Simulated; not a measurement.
Chalcopyrite CuGaS₂ was calculated with r²SCAN+rVV10 (plane waves, PAW).

Settings: plane-wave cutoff 560 eV, 10×10×10 k mesh, Fermi–Dirac smearing 0.01 eV, no spin polarisation, scalar-relativistic PAW data made under PBE.

Shape and atoms are relaxed at each volume.

The direct gap at Γ against volume; x = 100 ln(V/18.376 Å³). One gap is withheld.

| V (Å³/atom) | x | gap (eV) |
|---|---|---|
| 17.641 | -4.08 | 1.512 |
| 18.008 | -2.02 | 1.395 |
| 18.376 | 0.00 | 1.282 |
| 18.743 | 1.98 | 1.175 |
| 19.111 | 3.92 | ? |

**Question.** Fit a straight line to the rows shown, give the volume deformation potential and predict the withheld gap.

**Answer.** Means of the 4 rows: x̄ = -1.030, ȳ = 1.3410 eV. Σ(x − x̄)(y − ȳ) = -1.1354 and Σ(x − x̄)² = 20.404, so the slope is -0.0556 eV per unit of x, and dE_g/d ln V = -5.6 eV. At x = 3.92: 1.3410 + (-0.0556) × (3.92 − (-1.030)) = 1.066 eV. The run gives 1.072 eV, 0.006 eV above the line, as the curve bends the same way over all rows.

Measured, for comparison: band gap 2.5 eV (temperature not stated, no zero-point or thermal correction, direct or pseudo-direct at Γ; as tabulated in Ghosh et al. (2024), arXiv:2401.16805).

Spin–orbit coupling is not included.

The program is a first-principles code.
